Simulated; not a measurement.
# CH3O (doublet): PBE, BLYP, r2SCAN, B97M-V, PBE0, B3LYP, wB97M-V, B2PLYP over vertical spin and charge gaps, def2-QZVPP, part 2 of 3

Gaussian basis; def2-QZVPP, all electrons in the functionals, frozen cores in the correlation of double hybrids and RPA.

## 14. B97M-V, charge 0, doublet

Contents of in.yaml:

```yaml
crystal:
  periodic: [false, false, false]
  atoms:
    - {symbol: O, position_ang: [0.000000, 0.001105, 0.695061]}
    - {symbol: C, position_ang: [0.000000, 0.009438, -0.660775]}
    - {symbol: H, position_ang: [0.868643, -0.569422, -1.021453]}
    - {symbol: H, position_ang: [0.000000, 1.008845, -1.116196]}
    - {symbol: H, position_ang: [-0.868643, -0.569422, -1.021453]}
basis:
  gaussian: {orbitals: "def2-QZVPP.json"}
magnetization: {spin_polarized: true, initial_magnetization: 1}
hamiltonian: {xc: {name: B97M-V}}
```

The run is started by

```
$ dft run in.yaml --threads 1 --pin off --events-out ev --progress --plain --max-ram 2393MiB
```

What it wrote, cut to the lines that bear on the results:

```text
Functional definition: B97M-V
  name "B97M-V"
  cite "Mardirossian & Head-Gordon, J. Chem. Phys. 142, 074111 (2015) doi:10.1063/1.4907719"
  cite "Becke, J. Chem. Phys. 107, 8554 (1997) doi:10.1063/1.475007"
  cite "Vydrov & Van Voorhis, J. Chem. Phys. 133, 244103 (2010) doi:10.1063/1.3521275"
  # Of w^i u^j: cxij and so on, Table III.
[...]
  gx(w, u) = cx00 + cx01*u + cx02*u^2 + (cx10 + cx11*u)*w
[...]
  gos(w, u) = cos00 + cos01*u + cos03*u^3 + cos10*w + cos32*w^3*u^2
[...]
      + integral(e_c_pw_mod_opposite_spin*gos(b97_w_opposite, b97_u_opposite)) + vv10(b, c)
543 factors; their error is unknown
[...]
mean field -3131.54481861 eV, -115.0821494466 hartree, gradient 7.1e-6 eV, S^2 0.754652; 4 other end points of the search recorded, 0 dependent functions left out
reference -3131.54486910 eV, -115.0821513019 hartree; 9, 8 occupied and 195, 196 virtual orbitals, 543 factors
Total energy: -3131.54486910 eV, -115.0821513019 hartree
```

Wall time 56 s (1 thread of Arm Neoverse V1, shared host); peak memory 0.45 GiB.

From the report: ⟨S²⟩ of the determinant 0.755 (pure doublet: 0.75).

## 15. B97M-V, charge 0, quartet

Changes to in.yaml since step 14:

```diff
@@ -10,3 +10,3 @@
   gaussian: {orbitals: "def2-QZVPP.json"}
-magnetization: {spin_polarized: true, initial_magnetization: 1}
+magnetization: {spin_polarized: true, initial_magnetization: 3}
 hamiltonian: {xc: {name: B97M-V}}
```

Same command.

What it wrote, cut to the lines that bear on the results:

```text
Functional definition: B97M-V
  name "B97M-V"
  cite "Mardirossian & Head-Gordon, J. Chem. Phys. 142, 074111 (2015) doi:10.1063/1.4907719"
  cite "Becke, J. Chem. Phys. 107, 8554 (1997) doi:10.1063/1.475007"
  cite "Vydrov & Van Voorhis, J. Chem. Phys. 133, 244103 (2010) doi:10.1063/1.3521275"
  # Of w^i u^j: cxij and so on, Table III.
[...]
  gx(w, u) = cx00 + cx01*u + cx02*u^2 + (cx10 + cx11*u)*w
[...]
  gos(w, u) = cos00 + cos01*u + cos03*u^3 + cos10*w + cos32*w^3*u^2
[...]
      + integral(e_c_pw_mod_opposite_spin*gos(b97_w_opposite, b97_u_opposite)) + vv10(b, c)
543 factors; their error is unknown
[...]
mean field -3124.38174922 eV, -114.8189115017 hartree, gradient 2.3e-5 eV, S^2 3.759984; 1 other end points of the search recorded, 0 dependent functions left out
reference -3124.38180176 eV, -114.8189134326 hartree; 10, 7 occupied and 194, 197 virtual orbitals, 543 factors
Total energy: -3124.38180176 eV, -114.8189134326 hartree
```

Wall time 19 s (1 thread of Arm Neoverse V1, shared host); peak memory 0.4 GiB.

From the report: ⟨S²⟩ of the determinant 3.760 (pure quartet: 3.75).

From charge 0, doublet: +165.2 kcal/mol.

## 16. B97M-V, charge 1, singlet

Changes to in.yaml since step 15:

```diff
@@ -10,3 +10,4 @@
   gaussian: {orbitals: "def2-QZVPP.json"}
-magnetization: {spin_polarized: true, initial_magnetization: 3}
+total_charge: 1
+magnetization: {spin_polarized: true, initial_magnetization: 0}
 hamiltonian: {xc: {name: B97M-V}}
```

Launched as before.

What it wrote, cut to the lines that bear on the results:

```text
Functional definition: B97M-V
  name "B97M-V"
  cite "Mardirossian & Head-Gordon, J. Chem. Phys. 142, 074111 (2015) doi:10.1063/1.4907719"
  cite "Becke, J. Chem. Phys. 107, 8554 (1997) doi:10.1063/1.475007"
  cite "Vydrov & Van Voorhis, J. Chem. Phys. 133, 244103 (2010) doi:10.1063/1.3521275"
  # Of w^i u^j: cxij and so on, Table III.
[...]
  gx(w, u) = cx00 + cx01*u + cx02*u^2 + (cx10 + cx11*u)*w
[...]
  gos(w, u) = cos00 + cos01*u + cos03*u^3 + cos10*w + cos32*w^3*u^2
[...]
      + integral(e_c_pw_mod_opposite_spin*gos(b97_w_opposite, b97_u_opposite)) + vv10(b, c)
543 factors; their error is unknown
[...]
mean field -3120.27546745 eV, -114.6680084301 hartree, gradient 6.9e-6 eV, S^2 0.998946; 8 other end points of the search recorded, 0 dependent functions left out
reference -3120.27550877 eV, -114.6680099486 hartree; 8, 8 occupied and 196, 196 virtual orbitals, 543 factors
Total energy: -3120.27550877 eV, -114.6680099486 hartree
```

It took 80 s on 1 thread of Arm Neoverse V1, shared host; peak memory 0.46 GiB.

From the report: ⟨S²⟩ of the determinant 0.999 (pure singlet: 0.00). The determinant of B97M-V (⟨S²⟩ 1.00) is far from a pure spin state, so its energy mixes those of several spin states; that is harmless only where they are near-degenerate.

From charge 0, doublet: +259.9 kcal/mol.

## 17. B97M-V, charge 1, triplet

Changes to in.yaml since step 16:

```diff
@@ -11,3 +11,3 @@
 total_charge: 1
-magnetization: {spin_polarized: true, initial_magnetization: 0}
+magnetization: {spin_polarized: true, initial_magnetization: 2}
 hamiltonian: {xc: {name: B97M-V}}
```

Launched as before.

What it wrote, cut to the lines that bear on the results:

```text
Functional definition: B97M-V
  name "B97M-V"
  cite "Mardirossian & Head-Gordon, J. Chem. Phys. 142, 074111 (2015) doi:10.1063/1.4907719"
  cite "Becke, J. Chem. Phys. 107, 8554 (1997) doi:10.1063/1.475007"
  cite "Vydrov & Van Voorhis, J. Chem. Phys. 133, 244103 (2010) doi:10.1063/1.3521275"
  # Of w^i u^j: cxij and so on, Table III.
[...]
  gx(w, u) = cx00 + cx01*u + cx02*u^2 + (cx10 + cx11*u)*w
[...]
  gos(w, u) = cos00 + cos01*u + cos03*u^3 + cos10*w + cos32*w^3*u^2
[...]
      + integral(e_c_pw_mod_opposite_spin*gos(b97_w_opposite, b97_u_opposite)) + vv10(b, c)
543 factors; their error is unknown
[...]
mean field -3120.82896122 eV, -114.6883489511 hartree, gradient 1.7e-5 eV, S^2 2.009679; 0 other end points of the search recorded, 0 dependent functions left out
reference -3120.82900268 eV, -114.6883504744 hartree; 9, 7 occupied and 195, 197 virtual orbitals, 543 factors
Total energy: -3120.82900268 eV, -114.6883504744 hartree
```

It took 12 s on 1 thread of Arm Neoverse V1, shared host; peak memory 0.35 GiB.

From the report: ⟨S²⟩ of the determinant 2.010 (pure triplet: 2.00).

From charge 0, doublet: +247.1 kcal/mol.

## 18. PBE0, charge 0, doublet

Changes to in.yaml since step 17:

```diff
@@ -10,4 +10,4 @@
   gaussian: {orbitals: "def2-QZVPP.json"}
-total_charge: 1
-magnetization: {spin_polarized: true, initial_magnetization: 2}
-hamiltonian: {xc: {name: B97M-V}}
+magnetization: {spin_polarized: true, initial_magnetization: 1}
+hamiltonian: {xc: {name: PBE0}}
+output: {orbitals: {seedname: orbitals}}
```

The command is unchanged.

What it wrote, cut to the lines that bear on the results:

```text
Functional definition: PBE0
  name "PBE0"
  cite "Adamo & Barone, J. Chem. Phys. 110, 6158 (1999) doi:10.1063/1.478522"
  cite "Perdew, Burke & Ernzerhof, Phys. Rev. Lett. 77, 3865 (1996) doi:10.1103/PhysRevLett.77.3865"
  parent pbe
[...]
543 factors; their error is unknown
[...]
mean field -3128.64840822 eV, -114.9757083279 hartree, gradient 6.7e-6 eV, S^2 0.754322; 1 other end points of the search recorded, 0 dependent functions left out
reference -3128.64843516 eV, -114.9757093180 hartree; 9, 8 occupied and 195, 196 virtual orbitals, 543 factors
Total energy: -3128.64843516 eV, -114.9757093180 hartree
```

It took 10 s on 1 thread of Arm Neoverse V1, shared host; peak memory 0.39 GiB.

From the report: ⟨S²⟩ of the determinant 0.754 (pure doublet: 0.75).

## 19. PBE0, charge 0, quartet

Changes to in.yaml since step 18:

```diff
@@ -10,3 +10,3 @@
   gaussian: {orbitals: "def2-QZVPP.json"}
-magnetization: {spin_polarized: true, initial_magnetization: 1}
+magnetization: {spin_polarized: true, initial_magnetization: 3}
 hamiltonian: {xc: {name: PBE0}}
```

Same command.

What it wrote, cut to the lines that bear on the results:

```text
Functional definition: PBE0
  name "PBE0"
  cite "Adamo & Barone, J. Chem. Phys. 110, 6158 (1999) doi:10.1063/1.478522"
  cite "Perdew, Burke & Ernzerhof, Phys. Rev. Lett. 77, 3865 (1996) doi:10.1103/PhysRevLett.77.3865"
  parent pbe
[...]
543 factors; their error is unknown
[...]
mean field -3121.47600120 eV, -114.7121272316 hartree, gradient 9.6e-6 eV, S^2 3.761303; 4 other end points of the search recorded, 0 dependent functions left out
reference -3121.47602693 eV, -114.7121281773 hartree; 10, 7 occupied and 194, 197 virtual orbitals, 543 factors
Total energy: -3121.47602693 eV, -114.7121281773 hartree
```

Wall time 7 s (1 thread of Arm Neoverse V1, shared host); peak memory 0.29 GiB.

From the report: ⟨S²⟩ of the determinant 3.761 (pure quartet: 3.75).

From charge 0, doublet: +165.4 kcal/mol.

## 20. PBE0, charge 1, singlet

Changes to in.yaml since step 19:

```diff
@@ -10,3 +10,4 @@
   gaussian: {orbitals: "def2-QZVPP.json"}
-magnetization: {spin_polarized: true, initial_magnetization: 3}
+total_charge: 1
+magnetization: {spin_polarized: true, initial_magnetization: 0}
 hamiltonian: {xc: {name: PBE0}}
```

Launched as before.

What it wrote, cut to the lines that bear on the results:

```text
Functional definition: PBE0
  name "PBE0"
  cite "Adamo & Barone, J. Chem. Phys. 110, 6158 (1999) doi:10.1063/1.478522"
  cite "Perdew, Burke & Ernzerhof, Phys. Rev. Lett. 77, 3865 (1996) doi:10.1103/PhysRevLett.77.3865"
  parent pbe
[...]
543 factors; their error is unknown
[...]
mean field -3117.44328427 eV, -114.5639276179 hartree, gradient 5.5e-6 eV, S^2 1.002050; 4 other end points of the search recorded, 0 dependent functions left out
reference -3117.44330513 eV, -114.5639283846 hartree; 8, 8 occupied and 196, 196 virtual orbitals, 543 factors
Total energy: -3117.44330513 eV, -114.5639283846 hartree
```

It took 16 s on 1 thread of Arm Neoverse V1, shared host; peak memory 0.41 GiB.

From the report: ⟨S²⟩ of the determinant 1.002 (pure singlet: 0.00). The determinant of PBE0 (⟨S²⟩ 1.00) is far from a pure spin state, so its energy mixes those of several spin states; that is harmless only where they are near-degenerate.

From charge 0, doublet: +258.4 kcal/mol.

## 21. PBE0, charge 1, triplet

Changes to in.yaml since step 20:

```diff
@@ -11,3 +11,3 @@
 total_charge: 1
-magnetization: {spin_polarized: true, initial_magnetization: 0}
+magnetization: {spin_polarized: true, initial_magnetization: 2}
 hamiltonian: {xc: {name: PBE0}}
```

Launched as before.

What it wrote, cut to the lines that bear on the results:

```text
Functional definition: PBE0
  name "PBE0"
  cite "Adamo & Barone, J. Chem. Phys. 110, 6158 (1999) doi:10.1063/1.478522"
  cite "Perdew, Burke & Ernzerhof, Phys. Rev. Lett. 77, 3865 (1996) doi:10.1103/PhysRevLett.77.3865"
  parent pbe
[...]
543 factors; their error is unknown
[...]
mean field -3117.98274443 eV, -114.5837524133 hartree, gradient 1.5e-5 eV, S^2 2.010824; 0 other end points of the search recorded, 0 dependent functions left out
reference -3117.98276534 eV, -114.5837531818 hartree; 9, 7 occupied and 195, 197 virtual orbitals, 543 factors
Total energy: -3117.98276534 eV, -114.5837531818 hartree
```

It took 4.3 s on 1 thread of Arm Neoverse V1, shared host; peak memory 0.29 GiB.

From the report: ⟨S²⟩ of the determinant 2.011 (pure triplet: 2.00).

From charge 0, doublet: +246.0 kcal/mol.

## 22. B3LYP, charge 0, doublet

Changes to in.yaml since step 21:

```diff
@@ -10,5 +10,3 @@
   gaussian: {orbitals: "def2-QZVPP.json"}
-total_charge: 1
-magnetization: {spin_polarized: true, initial_magnetization: 2}
-hamiltonian: {xc: {name: PBE0}}
-output: {orbitals: {seedname: orbitals}}
+magnetization: {spin_polarized: true, initial_magnetization: 1}
+hamiltonian: {xc: {name: B3LYP}}
```

Same command.

What it wrote, cut to the lines that bear on the results:

```text
Functional definition: B3LYP
  name "B3LYP"
  cite "Stephens, Devlin, Chabalowski & Frisch, J. Phys. Chem. 98, 11623 (1994) doi:10.1021/j100096a001"
  cite "Becke, Phys. Rev. A 38, 3098 (1988) doi:10.1103/PhysRevA.38.3098"
  cite "Lee, Yang & Parr, Phys. Rev. B 37, 785 (1988) doi:10.1103/PhysRevB.37.785"
  cite "Vosko, Wilk & Nusair, Can. J. Phys. 58, 1200 (1980) doi:10.1139/p80-159"
[...]
543 factors; their error is unknown
[...]
mean field -3132.36743465 eV, -115.1123800284 hartree, gradient 4.6e-6 eV, S^2 0.753851; 1 other end points of the search recorded, 0 dependent functions left out
reference -3132.36764391 eV, -115.1123877187 hartree; 9, 8 occupied and 195, 196 virtual orbitals, 543 factors
Total energy: -3132.36764391 eV, -115.1123877187 hartree
```

It took 10 s on 1 thread of Arm Neoverse V1, shared host; peak memory 0.39 GiB.

From the report: ⟨S²⟩ of the determinant 0.754 (pure doublet: 0.75).

## 23. B3LYP, charge 0, quartet

Changes to in.yaml since step 22:

```diff
@@ -10,3 +10,3 @@
   gaussian: {orbitals: "def2-QZVPP.json"}
-magnetization: {spin_polarized: true, initial_magnetization: 1}
+magnetization: {spin_polarized: true, initial_magnetization: 3}
 hamiltonian: {xc: {name: B3LYP}}
```

Same command.

What it wrote, cut to the lines that bear on the results:

```text
Functional definition: B3LYP
  name "B3LYP"
  cite "Stephens, Devlin, Chabalowski & Frisch, J. Phys. Chem. 98, 11623 (1994) doi:10.1021/j100096a001"
  cite "Becke, Phys. Rev. A 38, 3098 (1988) doi:10.1103/PhysRevA.38.3098"
  cite "Lee, Yang & Parr, Phys. Rev. B 37, 785 (1988) doi:10.1103/PhysRevB.37.785"
  cite "Vosko, Wilk & Nusair, Can. J. Phys. 58, 1200 (1980) doi:10.1139/p80-159"
[...]
543 factors; their error is unknown
[...]
mean field -3125.21650952 eV, -114.8495883771 hartree, gradient 1.9e-5 eV, S^2 3.759957; 2 other end points of the search recorded, 0 dependent functions left out
reference -3125.21670446 eV, -114.8495955410 hartree; 10, 7 occupied and 194, 197 virtual orbitals, 543 factors
Total energy: -3125.21670446 eV, -114.8495955410 hartree
```

Wall time 6.5 s (1 thread of Arm Neoverse V1, shared host); peak memory 0.28 GiB.

From the report: ⟨S²⟩ of the determinant 3.760 (pure quartet: 3.75).

From charge 0, doublet: +164.9 kcal/mol.

## 24. B3LYP, charge 1, singlet

Changes to in.yaml since step 23:

```diff
@@ -10,3 +10,4 @@
   gaussian: {orbitals: "def2-QZVPP.json"}
-magnetization: {spin_polarized: true, initial_magnetization: 3}
+total_charge: 1
+magnetization: {spin_polarized: true, initial_magnetization: 0}
 hamiltonian: {xc: {name: B3LYP}}
```

Same command.

What it wrote, cut to the lines that bear on the results:

```text
Functional definition: B3LYP
  name "B3LYP"
  cite "Stephens, Devlin, Chabalowski & Frisch, J. Phys. Chem. 98, 11623 (1994) doi:10.1021/j100096a001"
  cite "Becke, Phys. Rev. A 38, 3098 (1988) doi:10.1103/PhysRevA.38.3098"
  cite "Lee, Yang & Parr, Phys. Rev. B 37, 785 (1988) doi:10.1103/PhysRevB.37.785"
  cite "Vosko, Wilk & Nusair, Can. J. Phys. 58, 1200 (1980) doi:10.1139/p80-159"
[...]
543 factors; their error is unknown
[...]
mean field -3121.08516429 eV, -114.6977642402 hartree, gradient 5.7e-6 eV, S^2 1.000342; 6 other end points of the search recorded, 0 dependent functions left out
reference -3121.08533405 eV, -114.6977704788 hartree; 8, 8 occupied and 196, 196 virtual orbitals, 543 factors
Total energy: -3121.08533405 eV, -114.6977704788 hartree
```

It took 31 s on 1 thread of Arm Neoverse V1, shared host; peak memory 0.41 GiB.

From the report: ⟨S²⟩ of the determinant 1.000 (pure singlet: 0.00). The determinant of B3LYP (⟨S²⟩ 1.00) is far from a pure spin state, so its energy mixes those of several spin states; that is harmless only where they are near-degenerate.

From charge 0, doublet: +260.2 kcal/mol.

## 25. B3LYP, charge 1, triplet

Changes to in.yaml since step 24:

```diff
@@ -11,3 +11,3 @@
 total_charge: 1
-magnetization: {spin_polarized: true, initial_magnetization: 0}
+magnetization: {spin_polarized: true, initial_magnetization: 2}
 hamiltonian: {xc: {name: B3LYP}}
```

The command is unchanged.

What it wrote, cut to the lines that bear on the results:

```text
Functional definition: B3LYP
  name "B3LYP"
  cite "Stephens, Devlin, Chabalowski & Frisch, J. Phys. Chem. 98, 11623 (1994) doi:10.1021/j100096a001"
  cite "Becke, Phys. Rev. A 38, 3098 (1988) doi:10.1103/PhysRevA.38.3098"
  cite "Lee, Yang & Parr, Phys. Rev. B 37, 785 (1988) doi:10.1103/PhysRevB.37.785"
  cite "Vosko, Wilk & Nusair, Can. J. Phys. 58, 1200 (1980) doi:10.1139/p80-159"
[...]
543 factors; their error is unknown
[...]
mean field -3121.59657726 eV, -114.7165583200 hartree, gradient 9.4e-6 eV, S^2 2.009680; 0 other end points of the search recorded, 0 dependent functions left out
reference -3121.59674740 eV, -114.7165645727 hartree; 9, 7 occupied and 195, 197 virtual orbitals, 543 factors
Total energy: -3121.59674740 eV, -114.7165645727 hartree
```

Wall time 4.7 s (1 thread of Arm Neoverse V1, shared host); peak memory 0.28 GiB.

From the report: ⟨S²⟩ of the determinant 2.010 (pure triplet: 2.00).

From charge 0, doublet: +248.4 kcal/mol.

[end of part 2 of 3]
